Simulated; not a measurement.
# C₅H₁₀: up Jacob's ladder to CCSD(T)

How much do the methods differ for C₅H₁₀? The plan is to run it at one geometry with functionals of several rungs and with coupled cluster. The yardstick is the atomisation energy at the CCSD(T) limit.

Method: functionals in def2-TZVPP, the program's frozen cores in correlated methods; program: unnamed code, Gaussian basis.

Plan: LDA (SPW92), PBE-D4, revPBE-D4, BLYP-D4, r2SCAN-D4, B97M-V, PBE0-D4, B3LYP-D4, r2SCANh-D4, r2SCAN0-D4, HSE06-D4, BHLYP-D4, CAM-B3LYP-D4, LC-ωPBE, ωB97X-V, ωB97M-V, B2PLYP, PBE-QIDH; CCSD(T)/def2-SVP; CCSD(T)/def2-TZVPP; MP2/def2-QZVPP; extrapolation to the limit; RPA on PBE.

## (1) Structure used throughout

All runs share one geometry, relaxed beforehand with PBE0-D4 in a triple-zeta def2 set.

SMILES `C/C=C/CC`, 15 atoms, charge 0, spin multiplicity 1.

Atoms are counted from 1 here; the program's logs count them from 0.

Bond lengths: C1–C2 1.490 Å, C1–H6 1.092 Å, C1–H7 1.095 Å, C1–H8 1.095 Å, C2–C3 1.327 Å, C2–H9 1.090 Å, C3–C4 1.492 Å, C3–H10 1.091 Å, C4–C5 1.525 Å, C4–H11 1.097 Å, C4–H12 1.094 Å, C5–H13 1.093 Å, C5–H14 1.093 Å, C5–H15 1.093 Å. Angles: C2–C1–H6 111.4°, C2–C1–H7 111.2°, C2–C1–H8 111.2°, H6–C1–H7 108.1°, H6–C1–H8 108.1°, H7–C1–H8 106.6°, C1–C2–C3 125.2°, C1–C2–H9 116.4°, C3–C2–H9 118.3°, C2–C3–C4 125.3°, C2–C3–H10 118.6°, C4–C3–H10 116.1°, C3–C4–C5 112.6°, C3–C4–H11 109.3°, C3–C4–H12 109.4°, C5–C4–H11 108.8°, C5–C4–H12 110.0°, H11–C4–H12 106.5° and more.

## (2) LDA

This LDA is Slater exchange with PW92 correlation.

Input file in.yaml:

```yaml
crystal:
  periodic: [false, false, false]
  atoms:
    - {symbol: C, position_ang: [-0.861416, -2.126382, 1.144981]}
    - {symbol: C, position_ang: [0.070618, -1.198869, 0.444296]}
    - {symbol: C, position_ang: [-0.295721, -0.153685, -0.287239]}
    - {symbol: C, position_ang: [0.637256, 0.782145, -0.980783]}
    - {symbol: C, position_ang: [0.497948, 2.218915, -0.490206]}
    - {symbol: H, position_ang: [-1.902548, -1.834066, 0.993744]}
    - {symbol: H, position_ang: [-0.666031, -2.146151, 2.222012]}
    - {symbol: H, position_ang: [-0.741275, -3.154162, 0.787091]}
    - {symbol: H, position_ang: [1.134776, -1.410626, 0.547451]}
    - {symbol: H, position_ang: [-1.359566, 0.064704, -0.390101]}
    - {symbol: H, position_ang: [0.441519, 0.756074, -2.060026]}
    - {symbol: H, position_ang: [1.666905, 0.437428, -0.843575]}
    - {symbol: H, position_ang: [-0.523829, 2.583420, -0.626705]}
    - {symbol: H, position_ang: [1.166407, 2.889953, -1.034761]}
    - {symbol: H, position_ang: [0.734966, 2.291312, 0.573818]}
basis:
  gaussian: {orbitals: def2-TZVPP}
hamiltonian: {xc: lda}
output: {orbitals: {seedname: orbitals}}
```

Command:

```bash
dft run in.yaml --threads 4 --pin off --events-out ev --progress --plain --max-ram 10444MiB
```

Further steps of the session: PBE-D4 (GGA); revPBE-D4 (GGA); BLYP-D4 (GGA); r2SCAN-D4 (meta-GGA); B97M-V (meta-GGA); PBE0-D4 (hybrid); B3LYP-D4 (hybrid); r2SCANh-D4 (hybrid); r2SCAN0-D4 (hybrid); HSE06-D4 (hybrid); BHLYP-D4 (hybrid); CAM-B3LYP-D4 (range-separated); LC-ωPBE (range-separated); ωB97X-V (range-separated); ωB97M-V (range-separated); B2PLYP (double hybrid); PBE-QIDH (double hybrid); CCSD(T) in def2-SVP; CCSD(T) in def2-TZVPP; MP2 in def2-QZVPP; RPA on PBE orbitals.

**Question.** What will the summary of the whole plan be? Wanted: atomisation energy, CCSD(T)/CBS; farthest beyond LDA; mean size of error, GGA; mean size of error, meta-GGA; mean size of error, hybrid; mean size of error, range-separated; mean size of error, double hybrid; gap, smallest and largest; T1 diagnostic.

As calculated:

```
                               quantity                                                                                             value
        atomisation energy, CCSD(T)/CBS                                                                                     6068.7 kJ/mol
 functionals within 30.3 kJ/mol (0.5 %)  revPBE-D4, BLYP-D4, r2SCAN-D4, B97M-V, B3LYP-D4, r2SCANh-D4, LC-ωPBE, ωB97X-V, ωB97M-V, PBE-QIDH
                    farthest beyond LDA                                                                            PBE-D4 (+122.3 kJ/mol)
                mean size of error, GGA                                                                                       46.9 kJ/mol
           mean size of error, meta-GGA                                                                                       18.2 kJ/mol
             mean size of error, hybrid                                                                                       46.4 kJ/mol
    mean size of error, range-separated                                                                                       15.0 kJ/mol
      mean size of error, double hybrid                                                                                       22.5 kJ/mol
              gap, smallest and largest                                                         5.36 eV (LDA (SPW92)), 12.57 eV (LC-ωPBE)
                          T1 diagnostic                                                                                            0.0094
triples share of the correlation energy                                                                                             3.9 %
```

**Reading.** LDA overbinds by 800.1 kJ/mol (13 %). PBE-D4 misses by +122.3 kJ/mol. Double hybrids carry the basis error of their MP2 part in triple zeta, and no dispersion term here, so their miss is partly the set-up's. The rungs range-separated, meta-GGA, double hybrid miss on average by less than the doubt on the reference (30.3 kJ/mol), so they tie. Misses under about 30.3 kJ/mol are within the doubt on the reference itself, which lacks core-valence correlation, relativity and higher excitations. Hartree-Fock recovers 76 % of the binding; the rest is correlation. CCSD(T) in def2-SVP is off by -208.7 kJ/mol, which most functionals beat. Orbital gaps span 5.4 to 12.6 eV; exact exchange widens them. Against the measured enthalpy of formation, CCSD(T)/CBS is off by +13.5 kJ/mol and PBE-D4 by -108.8 kJ/mol. Left out at every level are anharmonicity, which would lower the calculated values a little, and the spin-orbit lowering of the C atoms, which would raise them a little; core-valence correlation, missing in the reference, would lower it.

**Sources of the measured values.**

From CRC Handbook of Chemistry and Physics, for the gas of C5H10 at 298.15 K: enthalpy of formation -31.9 kJ/mol.

Time and hardware: 23 of the runs behind this (inputs of 15 atoms) took 1.2 s to 2.6 min of wall time each (median 3.1 s), on 4 threads of Intel Xeon 6975P-C. For example: BLYP-D4/def2-TZVPP single point, 1.4 s; PBE-D4/def2-TZVPP single point, 1.8 s; r2SCANh-D4/def2-TZVPP single point, 2.5 s; r2SCAN-D4/def2-TZVPP single point, 3.1 s; wB97M-V/def2-TZVPP single point, 6 s; CCSD(T)/def2-TZVPP single point, 2.6 min. This isn't a like-for-like benchmark. The hosts were shared with other jobs. The program was a development build.
